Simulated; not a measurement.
# P2 (diphosphorus) at PBE/STO-3G

Aim: the vertical ionisation energy of P2 (diphosphorus) at PBE/STO-3G, from 2 runs. 

Program for the calculation: unnamed code.

36 further runs of the same task are left out: 13 that didn't finish, 23 set aside as unsound or not needed.

**Measured values to compare with.**

From NIST CCCBDB, for the gas: vertical ionisation energy 10.62 eV.

How close the calculation comes is told below.

**1. Starting point**

P2: 2 atoms, total charge 0, spin state singlet. SMILES: `P#P`. The bond length is the measured one.

Bond lengths: P1–P2 1.893 Å.

**2. A single-point energy at PBE/STO-3G**

Input file job.yaml:

```yaml
crystal:
  periodic: [false, false, false]
  atoms:
    - {symbol: P, position_ang: [0.000000, 0.000000, 0.000000]}
    - {symbol: P, position_ang: [0.000000, 0.000000, 1.893400]}
basis:
  gaussian:
    orbitals: STO-3G
hamiltonian:
  xc: {name: PBE}
accuracy: high
```

Launch:

```sh
dft run job.yaml --threads 1 --pin off --max-ram 2610MiB --events-out events.jsonl --progress --plain --runs-dir runs
```

The program printed:

```text
Warning: RAYON_NUM_THREADS=1 ignored (pool sized by the plan → 1); use --threads N
Functional definition: PBE
  name "PBE"
  parameter kappa = 0.804
  parameter beta = 0.06672455060314922
  exchange = pbe_x(kappa = kappa, mu = beta*pi^2/3)
  correlation = pbe_c(beta = beta)
299 factors; integrals over basis functions are off by at most 6.0e-9 eV
mean field evaluation 1: about -18356.7754 eV, gradient 3.9e0 eV
mean field evaluation 2: about -18356.8372 eV, gradient 7.8e-1 eV
mean field evaluation 4: about -18356.8197 eV, gradient 1.1e-1 eV
mean field evaluation 8: about -18356.8197 eV, gradient 1.9e-4 eV
mean field -18356.81971664 eV, -674.6006818872 hartree, gradient 6.7e-10 eV, S^2 0.000000; 0 other end points of the search recorded, 0 dependent functions left out
reference -18356.81971787 eV, -674.6006819325 hartree; 15, 15 occupied and 3, 3 virtual orbitals, 299 factors
Total energy: -18356.81971787 eV, -674.6006819325 hartree
```

Run time: 0.55 s. Hardware: 1 thread of Arm Neoverse V2, shared host.

**3. The doublet cation, same level**

Input file input.yaml:

```yaml
crystal:
  periodic: [false, false, false]
  atoms:
    - symbol: P
      position_ang: [0.000000, 0.000000, 0.000000]
    - symbol: P
      position_ang: [0.000000, 0.000000, 1.893400]
basis:
  gaussian:
    orbitals: STO-3G
magnetization:
  spin_polarized: true
  initial_magnetization: 1
total_charge: 1
accuracy: high
hamiltonian:
  xc: {name: PBE}
```

Launch:

```sh
dft run input.yaml --threads 1 --pin off --max-ram 2610MiB --events-out events.jsonl --progress --plain --runs-dir runs
```

The program printed:

```text
Warning: RAYON_NUM_THREADS=1 ignored (pool sized by the plan → 1); use --threads N
Functional definition: PBE
  name "PBE"
  parameter kappa = 0.804
  parameter beta = 0.06672455060314922
  exchange = pbe_x(kappa = kappa, mu = beta*pi^2/3)
  correlation = pbe_c(beta = beta)
299 factors; integrals over basis functions are off by at most 6.0e-9 eV
mean field evaluation 1: about -18349.1682 eV, gradient 2.6e0 eV
mean field evaluation 2: about -18349.1598 eV, gradient 3.8e0 eV
mean field evaluation 4: about -18349.3384 eV, gradient 4.4e-2 eV
mean field evaluation 8: about -18349.3190 eV, gradient 2.9e-2 eV
mean field evaluation 16: about -18349.3190 eV, gradient 1.9e-6 eV
mean field evaluation 32: about -18349.3196 eV, gradient 1.2e-3 eV
mean field evaluation 64: about -18349.2237 eV, gradient 2.1e-2 eV
mean field -18349.31955315 eV, -674.3250559627 hartree, gradient 2.2e-8 eV, S^2 0.752326; 9 other end points of the search recorded, 0 dependent functions left out
reference -18349.31955442 eV, -674.3250560094 hartree; 15, 14 occupied and 3, 4 virtual orbitals, 299 factors
Total energy: -18349.31955442 eV, -674.3250560094 hartree
```

Wall time 4.2 s (1 thread of Arm Neoverse V2, shared host); peak memory 0.11 GiB.

**4. Results**

Level: PBE/STO-3G.

```
                                          quantity          value
                          singlet P2: total energy  -674.60068 Eh
                      doublet cation: total energy  -674.32506 Eh
                              doublet cation: ⟨S²⟩          0.752
vertical ionisation energy (to the doublet cation)       7.500 eV
```

The vertical ionisation energy comes to 7.50 eV (724 kJ/mol). The measured vertical value is 10.62 eV (NIST CCCBDB): this level is 3.12 eV (29 %) too low. In a minimal basis such a difference can be off by several eV, whatever the method.
